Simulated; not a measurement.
# CH₄Si+ (doublet): one geometry, many settings

What do other methods and options give for CH₄Si+ (doublet) at this geometry, and how long do they take?

The runs use an electronic-structure code, Gaussian basis; the settings change from run to run.

19 further runs of the same task are left out: 7 that didn't finish, 12 set aside as unsound or not needed.

## Step 1: The system

The geometry is a PBE0/def2-TZVP stationary point (not a proven minimum) of the parent state, kept for this charge and spin.

6 atoms, charge 1, spin multiplicity 2.

Atoms are counted from 1 here; the program's logs count them from 0.

Bond lengths: Si1–C2 1.893 Å, Si1–H3 1.531 Å, C2–H4 1.091 Å, C2–H5 1.098 Å, C2–H6 1.098 Å. Angles: C2–Si1–H3 94.2°, Si1–C2–H4 113.8°, Si1–C2–H5 109.6°, Si1–C2–H6 109.6°, H4–C2–H5 109.0°, H4–C2–H6 109.0°, H5–C2–H6 105.5°.

## Step 2: HF/STO-3G

File in.yaml:

```yaml
crystal:
  periodic: [false, false, false]
  atoms:
    - {symbol: Si, position_ang: [0.000000, -0.078870, 0.665530]}
    - {symbol: C, position_ang: [0.000000, 0.038824, -1.223517]}
    - {symbol: H, position_ang: [0.000000, 1.437843, 0.873048]}
    - {symbol: H, position_ang: [0.000000, -0.930054, -1.724242]}
    - {symbol: H, position_ang: [0.873556, 0.613614, -1.556876]}
    - {symbol: H, position_ang: [-0.873557, 0.613614, -1.556876]}
basis:
  gaussian: {orbitals: STO-3G}
total_charge: 1
magnetization: {spin_polarized: true, initial_magnetization: 1}
hamiltonian: {xc: hf}
scf: {lower_state_search: off}
output: {orbitals: {seedname: orbitals}}
```

Launch:

```console
$ dft run in.yaml --threads 1 --pin off --events-out ev --progress --plain --max-ram 2393MiB
```

Output:

```text
Functional definition: HF
  name "HF"
  cite "Fock, Z. Phys. 61, 126 (1930) doi:10.1007/BF01340294"
  parent pbe
  exchange = exact_x
  correlation = 0
these checks for a lower state are left out or cut short: stability, starts, cluster_reference, orbital_swaps, neighbouring_geometries, increment
216 factors; integrals over basis functions are off by at most 3.9e-5 eV
mean field evaluation 1: about -8843.6962 eV, gradient 1.4e1 eV
mean field evaluation 2: about -8843.7358 eV, gradient 1.4e1 eV
mean field evaluation 4: about -8845.4266 eV, gradient 1.2e0 eV
mean field evaluation 8: about -8845.4604 eV, gradient 1.7e-2 eV
mean field -8845.46039319 eV, -325.0646737814 hartree, gradient 2.5e-6 eV, S^2 0.755037; 0 other end points of the search recorded, 0 dependent functions left out
reference -8845.46039319 eV, -325.0646737814 hartree; 12, 11 occupied and 6, 7 virtual orbitals, 216 factors
Total energy: -8845.46039319 eV, -325.0646737814 hartree
Checks for a lower state left out: stability, starts, cluster_reference, orbital_swaps, neighbouring_geometries, increment
```

Run time: 0.09 s. Hardware: 1 thread of Arm Neoverse V1, shared host.

From the report: ⟨S²⟩ of the determinant 0.755 (pure doublet: 0.75).

## Step 3: HF/def2-mTZVP

Edit in.yaml of step 2 so:

```diff
@@ -10,7 +10,6 @@
 basis:
-  gaussian: {orbitals: STO-3G}
+  gaussian: {orbitals: def2-mTZVP}
 total_charge: 1
-magnetization: {spin_polarized: true, initial_magnetization: 1}
+magnetization: {spin_polarized: false, initial_magnetization: 1}
 hamiltonian: {xc: hf}
-scf: {lower_state_search: off}
 output: {orbitals: {seedname: orbitals}}
```

The command is unchanged.

Output:

```text
Functional definition: HF
  name "HF"
  cite "Fock, Z. Phys. 61, 126 (1930) doi:10.1007/BF01340294"
  parent pbe
  exchange = exact_x
  correlation = 0
502 factors; integrals over basis functions are off by at most 1.1e-3 eV
mean field evaluation 1: about -8941.2727 eV, gradient 4.4e1 eV
mean field evaluation 2: about -8941.2747 eV, gradient 4.4e1 eV
mean field evaluation 4: about -8946.6263 eV, gradient 3.3e0 eV
mean field evaluation 8: about -8946.7462 eV, gradient 8.2e-4 eV
mean field evaluation 16: about -8943.6182 eV, gradient 2.0e1 eV
mean field -8946.74620775 eV, -328.7868588125 hartree, gradient 2.5e-5 eV, S^2 0.750000; 0 other end points of the search recorded, 0 dependent functions left out
reference -8946.74620775 eV, -328.7868588125 hartree; 12, 11 occupied and 41, 42 virtual orbitals, 502 factors
Total energy: -8946.74620775 eV, -328.7868588125 hartree
```

Wall time 0.48 s (1 thread of Arm Neoverse V1, shared host).

## Step 4: MP2 on UHF/cc-pVDZ

Edit in.yaml of step 3 so:

```diff
@@ -10,6 +10,7 @@
 basis:
-  gaussian: {orbitals: def2-mTZVP}
+  gaussian: {orbitals: cc-pVDZ}
 total_charge: 1
-magnetization: {spin_polarized: false, initial_magnetization: 1}
-hamiltonian: {xc: hf}
-output: {orbitals: {seedname: orbitals}}
+magnetization: {spin_polarized: true, initial_magnetization: 1}
+correlation: {method: mp2, electrons: outside_noble_gas}
+scf: {lower_state_search: off}
+output: {forces: true}
```

Launched as before.

Output, shortened:

```text
Functional definition: HF
  name "HF"
  cite "Fock, Z. Phys. 61, 126 (1930) doi:10.1007/BF01340294"
  parent pbe
[...]
489 factors; integrals over basis functions are off by at most 1.1e-3 eV
[...]
mean field -8946.64313003 eV, -328.7830707761 hartree, gradient 2.0e-6 eV, S^2 0.759811; 0 other end points of the search recorded, 0 dependent functions left out
6 core orbitals not correlated: weight in the atoms' cores, before any rotation towards them, 1.000 or more for the frozen orbitals, at most 0.000 for the correlated occupied ones
reference -8946.64313003 eV, -328.7830707761 hartree; 6, 5 occupied and 40, 41 virtual orbitals, 489 factors
second order -5.62218437 eV of doubles, -0.00000000 eV of singles
[...]
Total energy: -8952.26531440 eV, -328.9896822407 hartree
Atom 0 at     0.000000    -0.078870     0.665530 Å, force    -0.000000     2.045870    -1.664406 eV/Å
Atom 1 at     0.000000     0.038824    -1.223517 Å, force     0.000000    -1.519952     0.219362 eV/Å
Atom 2 at     0.000000     1.437843     0.873048 Å, force     0.000000    -0.647515     1.151856 eV/Å
Atom 3 at     0.000000    -0.930054    -1.724242 Å, force    -0.000000    -0.268175    -0.347002 eV/Å
Atom 4 at     0.873556     0.613614    -1.556876 Å, force     0.503939     0.194886     0.320095 eV/Å
Atom 5 at    -0.873557     0.613614    -1.556876 Å, force    -0.503939     0.194886     0.320095 eV/Å
Dipole moment:     0.000000    -0.077588     0.328552 e Å
Checks for a lower state left out: starts, cluster_reference, orbital_swaps, neighbouring_geometries, increment
```

Wall time 0.81 s (1 thread of Arm Neoverse V1, shared host).

From the report: ⟨S²⟩ of the determinant 0.760 (pure doublet: 0.75).

## Step 5: CCSD on ROHF/cc-pVDZ

Edit in.yaml of step 4 so:

```diff
@@ -12,5 +12,3 @@
 total_charge: 1
-magnetization: {spin_polarized: true, initial_magnetization: 1}
-correlation: {method: mp2, electrons: outside_noble_gas}
-scf: {lower_state_search: off}
-output: {forces: true}
+magnetization: {spin_polarized: false, initial_magnetization: 1}
+correlation: {method: ccsd, electrons: outside_noble_gas}
```

Launched as before.

Output, shortened:

```text
Functional definition: HF
  name "HF"
  cite "Fock, Z. Phys. 61, 126 (1930) doi:10.1007/BF01340294"
  parent pbe
[...]
489 factors; integrals over basis functions are off by at most 1.1e-3 eV
[...]
mean field -8946.58032410 eV, -328.7807627008 hartree, gradient 2.2e-6 eV, S^2 0.750000; 2 other end points of the search recorded, 0 dependent functions left out
[...]
determinant -8946.58032410 eV, -328.7807627008 hartree, with singles and doubles -8953.18730665 eV, -329.0235648309 hartree
determinant -8943.41567295 eV, -328.6644639161 hartree, with singles and doubles -8950.56374900 eV, -328.9271508656 hartree
determinant -8943.38756168 eV, -328.6634308459 hartree, with singles and doubles -8950.46264853 eV, -328.9234354918 hartree
6 core orbitals not correlated: weight in the atoms' cores, before any rotation towards them, 1.000 or more for the frozen orbitals, at most 0.000 for the correlated occupied ones
reference -8946.58032410 eV, -328.7807627008 hartree; 6, 5 occupied and 40, 41 virtual orbitals, 489 factors
second order -5.65051285 eV of doubles, -0.03258043 eV of singles
cycle   1  -6.60712395 eV  change   -1.4e-4 eV  update   7.7e-4
[...]
cycle   8  -6.60727688 eV  change    5.4e-6 eV  update   3.4e-6
Total energy: -8953.18760098 eV, -329.0235756475 hartree
```

Wall time 2.9 s (1 thread of Arm Neoverse V1, shared host).

From the report: correlation -6.6073 eV; T1 0.020; largest double amplitude 0.05.

## Step 6: CCSD(T) on ROHF/STO-3G

Edit in.yaml of step 5 so:

```diff
@@ -10,5 +10,5 @@
 basis:
-  gaussian: {orbitals: cc-pVDZ}
+  gaussian: {orbitals: STO-3G}
 total_charge: 1
 magnetization: {spin_polarized: false, initial_magnetization: 1}
-correlation: {method: ccsd, electrons: outside_noble_gas}
+correlation: {method: ccsd_t, electrons: outside_noble_gas}
```

Launched as before.

Output, shortened:

```text
Functional definition: HF
  name "HF"
  cite "Fock, Z. Phys. 61, 126 (1930) doi:10.1007/BF01340294"
  parent pbe
[...]
216 factors; integrals over basis functions are off by at most 3.9e-5 eV
[...]
mean field -8845.43150094 eV, -325.0636120108 hartree, gradient 2.8e-6 eV, S^2 0.750000; 0 other end points of the search recorded, 0 dependent functions left out
[...]
6 core orbitals not correlated: weight in the atoms' cores, before any rotation towards them, 1.000 or more for the frozen orbitals, at most 0.000 for the correlated occupied ones
reference -8845.43150094 eV, -325.0636120108 hartree; 6, 5 occupied and 6, 7 virtual orbitals, 216 factors
second order -2.23505046 eV of doubles, -0.01328765 eV of singles
cycle   1  -2.79986721 eV  change   -5.5e-1 eV  update   6.2e-2
[...]
cycle  10  -3.11624034 eV  change   -4.6e-6 eV  update   3.9e-6
perturbative correction -0.02941317 eV, -0.0010809140 hartree
Total energy: -8848.57715445 eV, -325.1792126450 hartree
```

It took 0.33 s on 1 thread of Arm Neoverse V1, shared host.

From the report: correlation -3.1457 eV; T1 0.012; largest double amplitude 0.07.

## Step 7: CASSCF(5,5)/STO-3G

Edit in.yaml of step 6 so:

```diff
@@ -13,2 +13,4 @@
 magnetization: {spin_polarized: false, initial_magnetization: 1}
-correlation: {method: ccsd_t, electrons: outside_noble_gas}
+correlation: {active_space: {window: {electrons: 5, orbitals: 5}}}
+scf: {lower_state_search: off}
+output: {forces: true}
```

Launched as before.

Output, shortened:

```text
Functional definition: HF
  name "HF"
  cite "Fock, Z. Phys. 61, 126 (1930) doi:10.1007/BF01340294"
  parent pbe
[...]
216 factors; integrals over basis functions are off by at most 3.9e-5 eV
[...]
mean field -8845.43150094 eV, -325.0636120108 hartree, gradient 2.8e-6 eV, S^2 0.750000; 0 other end points of the search recorded, 0 dependent functions left out
reference -8845.43150094 eV, -325.0636120108 hartree; 12, 11 occupied and 6, 7 virtual orbitals, 216 factors
state -8846.47238136 eV, -325.1018636605 hartree
[...]
Total energy: -8846.47238136 eV, -325.1018636605 hartree
Atom 0 at     0.000000    -0.078870     0.665530 Å, force    -0.000000     2.359278    -1.004719 eV/Å
Atom 1 at     0.000000     0.038824    -1.223517 Å, force     0.000000    -0.983733    -1.258973 eV/Å
Atom 2 at     0.000000     1.437843     0.873048 Å, force     0.000000    -1.061710     1.106354 eV/Å
Atom 3 at     0.000000    -0.930054    -1.724242 Å, force    -0.000000     0.322738     0.032288 eV/Å
Atom 4 at     0.873556     0.613614    -1.556876 Å, force    -0.085868    -0.318287     0.562525 eV/Å
Atom 5 at    -0.873557     0.613614    -1.556876 Å, force     0.085868    -0.318287     0.562525 eV/Å
Dipole moment:     0.000000    -0.121209     0.541712 e Å
Checks for a lower state left out: stability, starts, cluster_reference, orbital_swaps, neighbouring_geometries, increment
```

Wall time 0.27 s (1 thread of Arm Neoverse V1, shared host).

From the report: 100 determinants; active occupations 1.98, 1.96, 1.00, 0.03, 0.02.

## Step 8: BCCD(T) on ROHF/STO-3G

Edit in.yaml of step 7 so:

```diff
@@ -13,3 +13,3 @@
 magnetization: {spin_polarized: false, initial_magnetization: 1}
-correlation: {active_space: {window: {electrons: 5, orbitals: 5}}}
+correlation: {method: bccd_t, electrons: all}
 scf: {lower_state_search: off}
```

Launched as before.

Output, shortened:

```text
Functional definition: HF
  name "HF"
  cite "Fock, Z. Phys. 61, 126 (1930) doi:10.1007/BF01340294"
  parent pbe
[...]
216 factors; integrals over basis functions are off by at most 3.9e-5 eV
[...]
mean field -8845.43150094 eV, -325.0636120108 hartree, gradient 2.8e-6 eV, S^2 0.750000; 0 other end points of the search recorded, 0 dependent functions left out
reference -8845.43150094 eV, -325.0636120108 hartree; 12, 11 occupied and 6, 7 virtual orbitals, 216 factors
second order -2.33157290 eV of doubles, -0.01344610 eV of singles
cycle   1  -2.89597032 eV  change   -5.5e-1 eV  update   6.2e-2
[...]
cycle  13  -3.20308874 eV  change    2.6e-6 eV  update   8.3e-7
perturbative correction -0.03423163 eV, -0.0012579893 hartree
[...]
Total energy: -8848.66882131 eV, -325.1825813400 hartree
Atom 0 at     0.000000    -0.078870     0.665530 Å, force    -0.000000     2.296943    -1.158192 eV/Å
Atom 1 at     0.000000     0.038824    -1.223517 Å, force     0.000000    -1.273346     0.173830 eV/Å
Atom 2 at     0.000000     1.437843     0.873048 Å, force     0.000000    -0.974863     1.106366 eV/Å
Atom 3 at     0.000000    -0.930054    -1.724242 Å, force     0.000000    -0.643387    -0.521535 eV/Å
Atom 4 at     0.873556     0.613614    -1.556876 Å, force     0.789445     0.297327     0.199766 eV/Å
Atom 5 at    -0.873557     0.613614    -1.556876 Å, force    -0.789445     0.297327     0.199766 eV/Å
Dipole moment:     0.000000    -0.111337     0.513257 e Å
Checks for a lower state left out: starts, cluster_reference, orbital_swaps, neighbouring_geometries, increment
```

Wall time 1.1 s (1 thread of Arm Neoverse V1, shared host).

From the report: correlation -3.2373 eV; largest double amplitude 0.07.

## Step 9: CCSD/6-31G

Edit in.yaml of step 8 so:

```diff
@@ -10,7 +10,6 @@
 basis:
-  gaussian: {orbitals: STO-3G}
+  gaussian: {orbitals: 6-31G}
 total_charge: 1
-magnetization: {spin_polarized: false, initial_magnetization: 1}
-correlation: {method: bccd_t, electrons: all}
-scf: {lower_state_search: off}
-output: {forces: true}
+magnetization: {spin_polarized: true, initial_magnetization: 1}
+hamiltonian: {xc: {name: B3LYP}}
+correlation: {method: ccsd, electrons: all}
```

Launched as before.

Output, shortened:

```text
Functional definition: B3LYP
  name "B3LYP"
  cite "Stephens, Devlin, Chabalowski & Frisch, J. Phys. Chem. 98, 11623 (1994) doi:10.1021/j100096a001"
  cite "Becke, Phys. Rev. A 38, 3098 (1988) doi:10.1103/PhysRevA.38.3098"
  cite "Lee, Yang & Parr, Phys. Rev. B 37, 785 (1988) doi:10.1103/PhysRevB.37.785"
  cite "Vosko, Wilk & Nusair, Can. J. Phys. 58, 1200 (1980) doi:10.1139/p80-159"
[...]
395 factors; integrals over basis functions are off by at most 2.2e-4 eV
[...]
mean field -8968.77300557 eV, -329.5963287022 hartree, gradient 8.9e-7 eV, S^2 0.751443; 0 other end points of the search recorded, 0 dependent functions left out
reference -8944.66653588 eV, -328.7104322807 hartree; 12, 11 occupied and 18, 19 virtual orbitals, 395 factors
second order -3.73528084 eV of doubles, -0.22506004 eV of singles
cycle   1  -4.31107916 eV  change   -3.6e-1 eV  update   6.0e-2
[...]
cycle  10  -4.55935723 eV  change   -3.7e-7 eV  update   1.5e-5
Total energy: -8949.22589310 eV, -328.8779855684 hartree
```

It took 2.2 s on 1 thread of Arm Neoverse V1, shared host.

From the report: ⟨S²⟩ of the determinant 0.751 (pure doublet: 0.75); correlation -4.5594 eV; T1 0.012; largest double amplitude 0.05. The orbitals are Kohn-Sham ones, so correlation energy and T1 don't compare with those on Hartree-Fock orbitals.

## Step 10: CASSCF(3,7)/6-31G*

Edit in.yaml of step 9 so:

```diff
@@ -10,6 +10,7 @@
 basis:
-  gaussian: {orbitals: 6-31G}
+  gaussian: {orbitals: "6-31G*"}
 total_charge: 1
-magnetization: {spin_polarized: true, initial_magnetization: 1}
-hamiltonian: {xc: {name: B3LYP}}
-correlation: {method: ccsd, electrons: all}
+magnetization: {spin_polarized: false, initial_magnetization: 1}
+correlation: {active_space: {window: {electrons: 3, orbitals: 7}}}
+scf: {lower_state_search: light}
+output: {forces: true}
```

Same command.

Output, shortened:

```text
Functional definition: HF
  name "HF"
  cite "Fock, Z. Phys. 61, 126 (1930) doi:10.1007/BF01340294"
  parent pbe
[...]
435 factors; integrals over basis functions are off by at most 1.3e-3 eV
[...]
mean field -8946.02794937 eV, -328.7604633036 hartree, gradient 2.8e-6 eV, S^2 0.750000; 0 other end points of the search recorded, 0 dependent functions left out
reference -8946.02794937 eV, -328.7604633036 hartree; 12, 11 occupied and 30, 31 virtual orbitals, 435 factors
state -8946.84531484 eV, -328.7905009309 hartree
[...]
the orbitals are reached from a further start. From the first start the search ends at -8946.81057637 eV, -328.7892243154 hartree
[...]
Total energy: -8946.84531484 eV, -328.7905009309 hartree
Atom 0 at     0.000000    -0.078870     0.665530 Å, force    -0.000000     1.883361    -1.694389 eV/Å
Atom 1 at     0.000000     0.038824    -1.223517 Å, force     0.000000    -1.326070    -0.179780 eV/Å
Atom 2 at     0.000000     1.437843     0.873048 Å, force     0.000000    -0.532341     1.181175 eV/Å
Atom 3 at     0.000000    -0.930054    -1.724242 Å, force    -0.000000     0.372728    -0.088992 eV/Å
Atom 4 at     0.873556     0.613614    -1.556876 Å, force    -0.058120    -0.198839     0.390992 eV/Å
Atom 5 at    -0.873557     0.613614    -1.556876 Å, force     0.058121    -0.198839     0.390992 eV/Å
Dipole moment:     0.000000    -0.086037     0.424055 e Å
```

Wall time 2.7 s (1 thread of Arm Neoverse V1, shared host).

From the report: 147 determinants; active occupations 1.96, 1.00, 0.02, 0.01, 0.01, 0.00, 0.00.

## Step 11: The runs in one table

Where basis and cores are those of an earlier UCCSDT(Q)/cc-pVDZ run (-8953.4110 eV), and the state is the same kind, the miss against it is given.

```csv
level,correlated,functions,energy (eV),from UCCSDT(Q) (meV),time
HF/STO-3G,,18,-8845.4604,,0.09 s
HF/def2-mTZVP,,53,-8946.7462,,0.48 s
MP2 on UHF/cc-pVDZ,outside noble gas,52,-8952.2653,1145.7,0.81 s
CCSD on ROHF/cc-pVDZ,outside noble gas,52,-8953.1876,223.4,2.9 s
CCSD(T) on ROHF/STO-3G,outside noble gas,18,-8848.5772,,0.33 s
"CASSCF(5,5)/STO-3G",,18,-8846.4724,,0.27 s
BCCD(T) on ROHF/STO-3G,all,18,-8848.6688,,1.1 s
CCSD/6-31G (on B3LYP orbitals),all,30,-8949.2259,,2.2 s
"CASSCF(3,7)/6-31G*",,42,-8946.8453,,2.7 s
```

## Step 12: Results

| quantity | value |
| --- | --- |
| runs | 9 |
| quickest | HF/STO-3G, 0.09 s |
| slowest | CCSD on ROHF/cc-pVDZ, 2.9 s |

Total energies in different bases, with other cores or another treatment of relativity can't be set against each other. CCSD on ROHF/cc-pVDZ took 32 times as long as HF/STO-3G; the jobs differ in more than the method. Among the correlated runs with a miss given, it spans +223 to +1146 meV.
